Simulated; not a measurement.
# Al₂H₂ (singlet): PBE0, B3LYP over a scan of the distance Al1–Al2, 6-31G

How well do these functionals follow the top wave-function level for Al₂H₂ (singlet) over a scan of the distance Al1–Al2?

Program: an electronic-structure code, Gaussian basis. Level of theory: 6-31G, all electrons in the functionals. These are calculated values, not measurements.

Plan: PBE0, B3LYP, at 2.056 Å; 2.343 Å; 2.635 Å; 2.964 Å; 3.145 Å; 3.678 Å; 4.202 Å; 4.925 Å; 5.684 Å; 6.978 Å; 8.937 Å.

### Step 1. The system

The geometry derives from a PBE0/def2-TZVP stationary point (not a proven minimum). One bond is set to the value named and the two fragments are kept rigid.

4 atoms, charge 0, spin multiplicity 1.

Atoms are counted from 1 here; the program's logs count them from 0.

Bond lengths: Al1–Al2 2.635 Å, Al1–H3 1.622 Å, Al2–H4 1.622 Å. Angles: Al2–Al1–H3 120.2°, Al1–Al2–H4 120.2°.

No dispersion term is added. B3LYP takes the VWN-RPA correlation.

The geometry shown and the zero of energy belong to the point 2.635 Å. The yardstick, FCI, and other wave-function levels (R restricted, U unrestricted, valence and pair active spaces) come from earlier runs.

### Step 2. PBE0, 2.056 Å

in.yaml reads:

```yaml
crystal:
  periodic: [false, false, false]
  atoms:
    - {symbol: Al, position_ang: [0.000000, -0.119786, 1.020997]}
    - {symbol: Al, position_ang: [0.000000, 0.119786, -1.020997]}
    - {symbol: H, position_ang: [0.000000, 1.177616, 1.995124]}
    - {symbol: H, position_ang: [0.000000, -1.177616, -1.995124]}
basis:
  gaussian: {orbitals: 6-31G}
magnetization: {spin_polarized: true, initial_magnetization: 0}
hamiltonian: {xc: {name: PBE0}}
output: {forces: true, orbitals: {seedname: orbitals}}
```

Started as:

```bash
> dft run in.yaml --threads 1 --pin off --events-out ev --progress --plain --max-ram 4096MiB --backend cpu
```

The program printed:

```text
Functional definition: PBE0
  name "PBE0"
  cite "Adamo & Barone, J. Chem. Phys. 110, 6158 (1999) doi:10.1063/1.478522"
  cite "Perdew, Burke & Ernzerhof, Phys. Rev. Lett. 77, 3865 (1996) doi:10.1103/PhysRevLett.77.3865"
  parent pbe
  parameter a = 0.25
  parameter kappa = 0.804
  parameter beta = 0.06672455060314922
  exchange = (1 - a)*pbe_x(kappa = kappa, mu = beta*pi^2/3) + a*exact_x
  correlation = pbe_c(beta = beta)
340 factors; integrals over basis functions are off by at most 1.5e-4 eV
mean field evaluation 1: about -13214.4366 eV, gradient 5.3e0 eV
mean field evaluation 2: about -13214.6788 eV, gradient 2.0e0 eV
mean field evaluation 4: about -13214.7181 eV, gradient 3.2e-1 eV
mean field evaluation 8: about -13214.7434 eV, gradient 5.0e-3 eV
mean field evaluation 16: about -13214.7869 eV, gradient 2.8e-1 eV
mean field evaluation 32: about -13214.7373 eV, gradient 1.1e-1 eV
mean field evaluation 64: about -13214.5444 eV, gradient 6.8e-6 eV
mean field -13214.85151858 eV, -485.6368359599 hartree, gradient 1.7e-5 eV, S^2 0.625836; 11 other end points of the search recorded, 0 dependent functions left out
the calculation of the forces begins
reference -13214.85154857 eV, -485.6368370619 hartree; 14, 14 occupied and 16, 16 virtual orbitals, 340 factors
Total energy: -13214.85154857 eV, -485.6368370619 hartree
Atom 0 at     0.000000    -0.119786     1.020997 Å, force     0.000000     0.005373     6.887399 eV/Å
Atom 1 at     0.000000     0.119786    -1.020997 Å, force    -0.000000    -0.005373    -6.887399 eV/Å
Atom 2 at     0.000000     1.177616     1.995124 Å, force    -0.000000    -0.157568     0.438286 eV/Å
Atom 3 at     0.000000    -1.177616    -1.995124 Å, force     0.000000     0.157568    -0.438286 eV/Å
Dipole moment:    -0.000000    -0.000000     0.000000 e Å
```

Wall time 3.5 s (1 thread of AMD EPYC 7R13, shared host).

From the report: ⟨S²⟩ of the determinant 0.626 (pure singlet: 0.00). The determinant of PBE0 (⟨S²⟩ 0.63) is far from a pure spin state, so its energy mixes those of several spin states; that is harmless only where they are near-degenerate.

### Step 3. PBE0, 2.343 Å

in.yaml reads:

```yaml
crystal:
  periodic: [false, false, false]
  atoms:
    - {symbol: Al, position_ang: [0.000000, -0.136508, 1.163520]}
    - {symbol: Al, position_ang: [0.000000, 0.136508, -1.163520]}
    - {symbol: H, position_ang: [0.000000, 1.160894, 2.137647]}
    - {symbol: H, position_ang: [0.000000, -1.160894, -2.137647]}
basis:
  gaussian: {orbitals: 6-31G}
magnetization: {spin_polarized: true, initial_magnetization: 0}
hamiltonian: {xc: {name: PBE0}}
output: {forces: true, orbitals: {seedname: orbitals}}
```

Launched as before.

The program printed, cut to the lines that bear on the results:

```text
Functional definition: PBE0
  name "PBE0"
  cite "Adamo & Barone, J. Chem. Phys. 110, 6158 (1999) doi:10.1063/1.478522"
  cite "Perdew, Burke & Ernzerhof, Phys. Rev. Lett. 77, 3865 (1996) doi:10.1103/PhysRevLett.77.3865"
  parent pbe
[...]
340 factors; integrals over basis functions are off by at most 1.5e-4 eV
[...]
mean field -13216.09992463 eV, -485.6827140359 hartree, gradient 3.7e-6 eV, S^2 0.303954; 7 other end points of the search recorded, 0 dependent functions left out
[...]
reference -13216.09995508 eV, -485.6827151550 hartree; 14, 14 occupied and 16, 16 virtual orbitals, 340 factors
Total energy: -13216.09995508 eV, -485.6827151550 hartree
Atom 0 at     0.000000    -0.136508     1.163520 Å, force    -0.000001     0.010376     1.848309 eV/Å
Atom 1 at     0.000000     0.136508    -1.163520 Å, force     0.000001    -0.010376    -1.848309 eV/Å
Atom 2 at     0.000000     1.160894     2.137647 Å, force     0.000000     0.041730     0.304581 eV/Å
Atom 3 at     0.000000    -1.160894    -2.137647 Å, force    -0.000000    -0.041730    -0.304581 eV/Å
Dipole moment:    -0.000000     0.000000     0.000000 e Å
```

Wall time 2.6 s (1 thread of AMD EPYC 7R13, shared host).

From the report: ⟨S²⟩ of the determinant 0.304 (pure singlet: 0.00).

### Step 4. PBE0, 2.635 Å

in.yaml reads:

```yaml
crystal:
  periodic: [false, false, false]
  atoms:
    - {symbol: Al, position_ang: [0.000000, -0.153504, 1.308389]}
    - {symbol: Al, position_ang: [0.000000, 0.153504, -1.308389]}
    - {symbol: H, position_ang: [0.000000, 1.143898, 2.282516]}
    - {symbol: H, position_ang: [0.000000, -1.143898, -2.282516]}
basis:
  gaussian: {orbitals: 6-31G}
magnetization: {spin_polarized: true, initial_magnetization: 0}
hamiltonian: {xc: {name: PBE0}}
output: {forces: true, orbitals: {seedname: orbitals}}
```

Launched as before.

The program printed, cut to the lines that bear on the results:

```text
Functional definition: PBE0
  name "PBE0"
  cite "Adamo & Barone, J. Chem. Phys. 110, 6158 (1999) doi:10.1063/1.478522"
  cite "Perdew, Burke & Ernzerhof, Phys. Rev. Lett. 77, 3865 (1996) doi:10.1103/PhysRevLett.77.3865"
  parent pbe
[...]
340 factors; integrals over basis functions are off by at most 1.5e-4 eV
[...]
mean field -13216.37036902 eV, -485.6926526839 hartree, gradient 4.4e-7 eV, S^2 0.067073; 5 other end points of the search recorded, 0 dependent functions left out
[...]
reference -13216.37039939 eV, -485.6926538000 hartree; 14, 14 occupied and 16, 16 virtual orbitals, 340 factors
Total energy: -13216.37039939 eV, -485.6926538000 hartree
Atom 0 at     0.000000    -0.153504     1.308389 Å, force     0.000000    -0.200593    -0.190759 eV/Å
Atom 1 at     0.000000     0.153504    -1.308389 Å, force     0.000000     0.200593     0.190759 eV/Å
Atom 2 at     0.000000     1.143898     2.282516 Å, force    -0.000000     0.249587     0.242986 eV/Å
Atom 3 at     0.000000    -1.143898    -2.282516 Å, force    -0.000000    -0.249587    -0.242986 eV/Å
Dipole moment:     0.000000     0.000000     0.000000 e Å
```

It took 2.9 s on 1 thread of AMD EPYC 7R13, shared host.

From the report: ⟨S²⟩ of the determinant 0.067 (pure singlet: 0.00).

### Step 5. PBE0, 2.964 Å

in.yaml reads:

```yaml
crystal:
  periodic: [false, false, false]
  atoms:
    - {symbol: Al, position_ang: [0.000000, -0.172688, 1.471904]}
    - {symbol: Al, position_ang: [0.000000, 0.172688, -1.471904]}
    - {symbol: H, position_ang: [0.000000, 1.124714, 2.446031]}
    - {symbol: H, position_ang: [0.000000, -1.124714, -2.446031]}
basis:
  gaussian: {orbitals: 6-31G}
magnetization: {spin_polarized: true, initial_magnetization: 0}
hamiltonian: {xc: {name: PBE0}}
output: {orbitals: {seedname: orbitals}}
```

Launched as before.

The program printed, cut to the lines that bear on the results:

```text
Functional definition: PBE0
  name "PBE0"
  cite "Adamo & Barone, J. Chem. Phys. 110, 6158 (1999) doi:10.1063/1.478522"
  cite "Perdew, Burke & Ernzerhof, Phys. Rev. Lett. 77, 3865 (1996) doi:10.1103/PhysRevLett.77.3865"
  parent pbe
[...]
340 factors; integrals over basis functions are off by at most 1.6e-4 eV
[...]
mean field -13216.23143143 eV, -485.6875468218 hartree, gradient 5.9e-7 eV, S^2 0.000000; 3 other end points of the search recorded, 0 dependent functions left out
reference -13216.23146180 eV, -485.6875479375 hartree; 14, 14 occupied and 16, 16 virtual orbitals, 340 factors
Total energy: -13216.23146180 eV, -485.6875479375 hartree
```

Wall time 1.5 s (1 thread of AMD EPYC 7R13, shared host).

From the report: ⟨S²⟩ of the determinant 0.000 (pure singlet: 0.00).

From 2.635 Å: +13.4 kJ/mol.

### Step 6. PBE0, 3.145 Å

in.yaml reads:

```yaml
crystal:
  periodic: [false, false, false]
  atoms:
    - {symbol: Al, position_ang: [0.000000, -0.183234, 1.561788]}
    - {symbol: Al, position_ang: [0.000000, 0.183234, -1.561788]}
    - {symbol: H, position_ang: [0.000000, 1.114168, 2.535915]}
    - {symbol: H, position_ang: [0.000000, -1.114168, -2.535915]}
basis:
  gaussian: {orbitals: 6-31G}
magnetization: {spin_polarized: true, initial_magnetization: 0}
hamiltonian: {xc: {name: PBE0}}
output: {forces: true, orbitals: {seedname: orbitals}}
```

Launched as before.

The program printed, cut to the lines that bear on the results:

```text
Functional definition: PBE0
  name "PBE0"
  cite "Adamo & Barone, J. Chem. Phys. 110, 6158 (1999) doi:10.1063/1.478522"
  cite "Perdew, Burke & Ernzerhof, Phys. Rev. Lett. 77, 3865 (1996) doi:10.1103/PhysRevLett.77.3865"
  parent pbe
[...]
340 factors; integrals over basis functions are off by at most 1.7e-4 eV
[...]
mean field -13216.10118244 eV, -485.6827602595 hartree, gradient 2.3e-6 eV, S^2 0.000000; 3 other end points of the search recorded, 0 dependent functions left out
[...]
reference -13216.10121336 eV, -485.6827613958 hartree; 14, 14 occupied and 16, 16 virtual orbitals, 340 factors
Total energy: -13216.10121336 eV, -485.6827613958 hartree
Atom 0 at     0.000000    -0.183234     1.561788 Å, force    -0.000000    -0.415635    -1.048026 eV/Å
Atom 1 at     0.000000     0.183234    -1.561788 Å, force     0.000000     0.415635     1.048026 eV/Å
Atom 2 at     0.000000     1.114168     2.535915 Å, force     0.000000     0.472620     0.320738 eV/Å
Atom 3 at     0.000000    -1.114168    -2.535915 Å, force     0.000000    -0.472620    -0.320738 eV/Å
Dipole moment:    -0.000000    -0.000000    -0.000000 e Å
```

It took 1.5 s on 1 thread of AMD EPYC 7R13, shared host.

From the report: ⟨S²⟩ of the determinant 0.000 (pure singlet: 0.00).

From 2.635 Å: +26.0 kJ/mol.

### Step 7. PBE0, 3.678 Å

in.yaml reads:

```yaml
crystal:
  periodic: [false, false, false]
  atoms:
    - {symbol: Al, position_ang: [0.000000, -0.214287, 1.826473]}
    - {symbol: Al, position_ang: [0.000000, 0.214287, -1.826473]}
    - {symbol: H, position_ang: [0.000000, 1.083115, 2.800600]}
    - {symbol: H, position_ang: [0.000000, -1.083115, -2.800600]}
basis:
  gaussian: {orbitals: 6-31G}
magnetization: {spin_polarized: true, initial_magnetization: 0}
hamiltonian: {xc: {name: PBE0}}
output: {forces: true, orbitals: {seedname: orbitals}}
```

Launched as before.

The program printed, cut to the lines that bear on the results:

```text
Functional definition: PBE0
  name "PBE0"
  cite "Adamo & Barone, J. Chem. Phys. 110, 6158 (1999) doi:10.1063/1.478522"
  cite "Perdew, Burke & Ernzerhof, Phys. Rev. Lett. 77, 3865 (1996) doi:10.1103/PhysRevLett.77.3865"
  parent pbe
[...]
340 factors; integrals over basis functions are off by at most 1.6e-4 eV
[...]
mean field -13215.77331662 eV, -485.6707114128 hartree, gradient 1.8e-5 eV, S^2 0.000000; 3 other end points of the search recorded, 0 dependent functions left out
[...]
reference -13215.77334865 eV, -485.6707125899 hartree; 14, 14 occupied and 16, 16 virtual orbitals, 340 factors
Total energy: -13215.77334865 eV, -485.6707125899 hartree
Atom 0 at     0.000000    -0.214287     1.826473 Å, force     0.000000    -0.562378    -0.890527 eV/Å
Atom 1 at     0.000000     0.214287    -1.826473 Å, force     0.000000     0.562378     0.890527 eV/Å
Atom 2 at     0.000000     1.083115     2.800600 Å, force    -0.000000     0.599609     0.425875 eV/Å
Atom 3 at     0.000000    -1.083115    -2.800600 Å, force    -0.000000    -0.599609    -0.425875 eV/Å
Dipole moment:    -0.000000     0.000000    -0.000000 e Å
```

Wall time 1.3 s (1 thread of AMD EPYC 7R13, shared host).

From the report: ⟨S²⟩ of the determinant 0.000 (pure singlet: 0.00).

From 2.635 Å: +57.6 kJ/mol.

### Step 8. PBE0, 4.202 Å

in.yaml reads:

```yaml
crystal:
  periodic: [false, false, false]
  atoms:
    - {symbol: Al, position_ang: [0.000000, -0.244816, 2.086688]}
    - {symbol: Al, position_ang: [0.000000, 0.244816, -2.086688]}
    - {symbol: H, position_ang: [0.000000, 1.052586, 3.060815]}
    - {symbol: H, position_ang: [0.000000, -1.052586, -3.060815]}
basis:
  gaussian: {orbitals: 6-31G}
magnetization: {spin_polarized: true, initial_magnetization: 0}
hamiltonian: {xc: {name: PBE0}}
output: {orbitals: {seedname: orbitals}}
```

Same command.

The program printed, cut to the lines that bear on the results:

```text
Functional definition: PBE0
  name "PBE0"
  cite "Adamo & Barone, J. Chem. Phys. 110, 6158 (1999) doi:10.1063/1.478522"
  cite "Perdew, Burke & Ernzerhof, Phys. Rev. Lett. 77, 3865 (1996) doi:10.1103/PhysRevLett.77.3865"
  parent pbe
[...]
340 factors; integrals over basis functions are off by at most 1.6e-4 eV
[...]
mean field -13215.59806939 eV, -485.6642711960 hartree, gradient 1.4e-5 eV, S^2 0.000000; 3 other end points of the search recorded, 0 dependent functions left out
reference -13215.59810203 eV, -485.6642723954 hartree; 14, 14 occupied and 16, 16 virtual orbitals, 340 factors
Total energy: -13215.59810203 eV, -485.6642723954 hartree
```

Run time: 1.3 s. Hardware: 1 thread of AMD EPYC 7R13, shared host.

From the report: ⟨S²⟩ of the determinant 0.000 (pure singlet: 0.00).

From 2.635 Å: +74.5 kJ/mol.

### Step 9. PBE0, 4.925 Å

in.yaml reads:

```yaml
crystal:
  periodic: [false, false, false]
  atoms:
    - {symbol: Al, position_ang: [0.000000, -0.286940, 2.445725]}
    - {symbol: Al, position_ang: [0.000000, 0.286940, -2.445725]}
    - {symbol: H, position_ang: [0.000000, 1.010462, 3.419852]}
    - {symbol: H, position_ang: [0.000000, -1.010462, -3.419852]}
basis:
  gaussian: {orbitals: 6-31G}
magnetization: {spin_polarized: true, initial_magnetization: 0}
hamiltonian: {xc: {name: PBE0}}
output: {forces: true, orbitals: {seedname: orbitals}}
```

Same command.

The program printed, cut to the lines that bear on the results:

```text
Functional definition: PBE0
  name "PBE0"
  cite "Adamo & Barone, J. Chem. Phys. 110, 6158 (1999) doi:10.1063/1.478522"
  cite "Perdew, Burke & Ernzerhof, Phys. Rev. Lett. 77, 3865 (1996) doi:10.1103/PhysRevLett.77.3865"
  parent pbe
[...]
340 factors; integrals over basis functions are off by at most 1.6e-4 eV
[...]
mean field -13215.49790472 eV, -485.6605902123 hartree, gradient 1.7e-5 eV, S^2 0.000000; 3 other end points of the search recorded, 0 dependent functions left out
[...]
reference -13215.49793886 eV, -485.6605914671 hartree; 14, 14 occupied and 16, 16 virtual orbitals, 340 factors
Total energy: -13215.49793886 eV, -485.6605914671 hartree
Atom 0 at     0.000000    -0.286940     2.445725 Å, force    -0.000000    -0.681594    -0.604200 eV/Å
Atom 1 at     0.000000     0.286940    -2.445725 Å, force     0.000000     0.681594     0.604200 eV/Å
Atom 2 at     0.000000     1.010462     3.419852 Å, force     0.000000     0.693802     0.526830 eV/Å
Atom 3 at     0.000000    -1.010462    -3.419852 Å, force    -0.000000    -0.693802    -0.526830 eV/Å
Dipole moment:     0.000000     0.000000     0.000000 e Å
```

It took 1.3 s on 1 thread of AMD EPYC 7R13, shared host.

From the report: ⟨S²⟩ of the determinant 0.000 (pure singlet: 0.00).

From 2.635 Å: +84.2 kJ/mol.

Orbitals, density, ELF and potential are computed afterwards from the orbital file.

Frontier orbitals at PBE0/6-31G (alpha spin), with the share of their density that lies nearest to each atom:

```tsv
orbital	energy (eV)	lies on
HOMO-1	-5.86	Al1, Al2 about 36 % each; H3, H4 about 14 % each
HOMO	-5.56	Al1, Al2 about 37 % each; H3, H4 about 13 % each
LUMO	-2.08	Al1, Al2 about 42 % each; H3, H4 about 8 % each
```

ELF in a plane through or near 4 of the atoms.

Values, 10 rows by 14 columns:
```
0.00 0.00 0.00 0.00 0.00 0.00 0.00 0.03 0.44 0.75 0.44 0.02 0.00 0.00
0.00 0.00 0.00 0.04 0.00 0.00 0.00 0.61 0.99 1.00 0.96 0.30 0.00 0.00
0.00 0.00 0.68 0.91 0.17 0.00 0.01 0.91 1.00 0.99 0.93 0.28 0.00 0.00
0.00 0.22 1.00 1.00 0.72 0.04 0.01 0.89 0.99 0.12 0.11 0.29 0.01 0.00
0.00 0.58 1.00 1.00 0.69 0.44 0.25 0.43 0.96 0.68 0.18 0.92 0.60 0.00
0.00 0.28 0.98 0.94 0.37 0.29 0.86 0.07 0.81 0.12 0.77 1.00 0.98 0.01
0.00 0.00 0.25 0.31 0.69 0.20 0.99 0.04 0.11 0.31 0.99 1.00 0.98 0.00
0.00 0.00 0.02 0.52 0.25 0.94 1.00 0.09 0.00 0.07 0.95 1.00 0.73 0.00
0.00 0.00 0.02 0.79 0.99 1.00 0.99 0.10 0.00 0.00 0.18 0.40 0.01 0.00
0.00 0.00 0.00 0.49 0.94 0.95 0.55 0.01 0.00 0.00 0.00 0.00 0.00 0.00
```
The map spans 12.3 Å across and 6.5 Å up, centred on the molecule. Atoms in the plane (x, y in Å): Al1 (2.4, 0.7), Al2 (-2.4, -0.7), H3 (3.5, -0.5), H4 (-3.5, 0.5).

log10 of the density (e/Å³) in the same plane.

Values, 10 rows by 14 columns:
```
-4.0 -4.0 -4.0 -4.0 -4.0 -4.0 -3.8 -2.9 -2.4 -2.3 -2.4 -3.0 -3.9 -4.0
-4.0 -4.0 -3.3 -2.9 -3.4 -3.8 -3.2 -2.3 -1.7 -1.4 -1.6 -2.3 -3.4 -4.0
-4.0 -3.3 -2.3 -1.9 -2.4 -3.0 -2.8 -1.9 -1.2 -0.8 -1.1 -1.9 -3.2 -4.0
-4.0 -2.6 -1.4 -0.8 -1.4 -2.1 -2.4 -1.7 -0.8  0.0 -0.4 -1.4 -2.6 -4.0
-4.0 -2.3 -0.9  0.1 -0.7 -1.2 -1.8 -1.7 -0.9  1.0  0.1 -0.8 -2.0 -3.4
-4.0 -2.5 -1.1 -0.3  0.4 -0.7 -1.4 -1.9 -1.2 -0.7 -0.3 -0.2 -1.7 -3.1
-4.0 -3.0 -1.8 -0.8  1.5 -0.4 -1.2 -2.1 -1.9 -1.4 -0.7 -0.4 -1.7 -3.2
-4.0 -3.6 -2.3 -1.1 -0.5 -0.6 -1.3 -2.3 -2.6 -2.1 -1.4 -1.3 -2.2 -3.6
-4.0 -3.9 -2.8 -1.7 -1.1 -1.2 -1.7 -2.6 -3.3 -3.2 -2.6 -2.4 -3.2 -4.0
-4.0 -4.0 -3.2 -2.4 -1.9 -2.0 -2.4 -3.1 -3.9 -4.0 -4.0 -3.8 -4.0 -4.0
```
The map spans 12.3 Å across and 6.5 Å up, centred on the molecule. Atoms in the plane (x, y in Å): Al1 (2.4, 0.7), Al2 (-2.4, -0.7), H3 (3.5, -0.5), H4 (-3.5, 0.5).


### Step 10. PBE0, 5.684 Å

in.yaml reads:

```yaml
crystal:
  periodic: [false, false, false]
  atoms:
    - {symbol: Al, position_ang: [0.000000, -0.331160, 2.822640]}
    - {symbol: Al, position_ang: [0.000000, 0.331160, -2.822640]}
    - {symbol: H, position_ang: [0.000000, 0.966242, 3.796767]}
    - {symbol: H, position_ang: [0.000000, -0.966242, -3.796767]}
basis:
  gaussian: {orbitals: 6-31G}
magnetization: {spin_polarized: true, initial_magnetization: 0}
hamiltonian: {xc: {name: PBE0}}
output: {orbitals: {seedname: orbitals}}
```

Same command.

The program printed:

```text
Functional definition: PBE0
  name "PBE0"
  cite "Adamo & Barone, J. Chem. Phys. 110, 6158 (1999) doi:10.1063/1.478522"
  cite "Perdew, Burke & Ernzerhof, Phys. Rev. Lett. 77, 3865 (1996) doi:10.1103/PhysRevLett.77.3865"
  parent pbe
  parameter a = 0.25
  parameter kappa = 0.804
  parameter beta = 0.06672455060314922
  exchange = (1 - a)*pbe_x(kappa = kappa, mu = beta*pi^2/3) + a*exact_x
  correlation = pbe_c(beta = beta)
340 factors; integrals over basis functions are off by at most 1.6e-4 eV
mean field evaluation 1: about -13214.8782 eV, gradient 7.7e0 eV
mean field evaluation 2: about -13215.2972 eV, gradient 3.6e0 eV
mean field evaluation 4: about -13215.4477 eV, gradient 2.7e-1 eV
mean field evaluation 8: about -13215.4607 eV, gradient 7.2e-3 eV
mean field evaluation 16: about -13215.3302 eV, gradient 7.8e-1 eV
mean field -13215.46073114 eV, -485.6592241082 hartree, gradient 1.6e-5 eV, S^2 0.000000; 2 other end points of the search recorded, 0 dependent functions left out
reference -13215.46076739 eV, -485.6592254407 hartree; 14, 14 occupied and 16, 16 virtual orbitals, 340 factors
Total energy: -13215.46076739 eV, -485.6592254407 hartree
```

Wall time 1 s (1 thread of AMD EPYC 7R13, shared host).

From the report: ⟨S²⟩ of the determinant 0.000 (pure singlet: 0.00).

From 2.635 Å: +87.8 kJ/mol.

### Step 11. PBE0, 6.978 Å

in.yaml reads:

```yaml
crystal:
  periodic: [false, false, false]
  atoms:
    - {symbol: Al, position_ang: [0.000000, -0.406551, 3.465233]}
    - {symbol: Al, position_ang: [0.000000, 0.406551, -3.465233]}
    - {symbol: H, position_ang: [0.000000, 0.890851, 4.439360]}
    - {symbol: H, position_ang: [0.000000, -0.890851, -4.439360]}
basis:
  gaussian: {orbitals: 6-31G}
magnetization: {spin_polarized: true, initial_magnetization: 0}
hamiltonian: {xc: {name: PBE0}}
output: {orbitals: {seedname: orbitals}}
```

The command is unchanged.

The program printed:

```text
Functional definition: PBE0
  name "PBE0"
  cite "Adamo & Barone, J. Chem. Phys. 110, 6158 (1999) doi:10.1063/1.478522"
  cite "Perdew, Burke & Ernzerhof, Phys. Rev. Lett. 77, 3865 (1996) doi:10.1103/PhysRevLett.77.3865"
  parent pbe
  parameter a = 0.25
  parameter kappa = 0.804
  parameter beta = 0.06672455060314922
  exchange = (1 - a)*pbe_x(kappa = kappa, mu = beta*pi^2/3) + a*exact_x
  correlation = pbe_c(beta = beta)
340 factors; integrals over basis functions are off by at most 2.3e-4 eV
mean field evaluation 1: about -13214.8625 eV, gradient 7.7e0 eV
mean field evaluation 2: about -13215.2798 eV, gradient 3.6e0 eV
mean field evaluation 4: about -13215.4284 eV, gradient 2.6e-1 eV
mean field evaluation 8: about -13215.4411 eV, gradient 4.5e-3 eV
mean field evaluation 16: about -13215.3092 eV, gradient 8.0e-1 eV
mean field -13215.44113064 eV, -485.6585038034 hartree, gradient 8.8e-6 eV, S^2 0.000000; 2 other end points of the search recorded, 0 dependent functions left out
reference -13215.44116770 eV, -485.6585051653 hartree; 14, 14 occupied and 16, 16 virtual orbitals, 340 factors
Total energy: -13215.44116770 eV, -485.6585051653 hartree
```

It took 0.96 s on 1 thread of AMD EPYC 7R13, shared host.

From the report: ⟨S²⟩ of the determinant 0.000 (pure singlet: 0.00).

From 2.635 Å: +89.7 kJ/mol.

(Continued in part 2 of 2.)
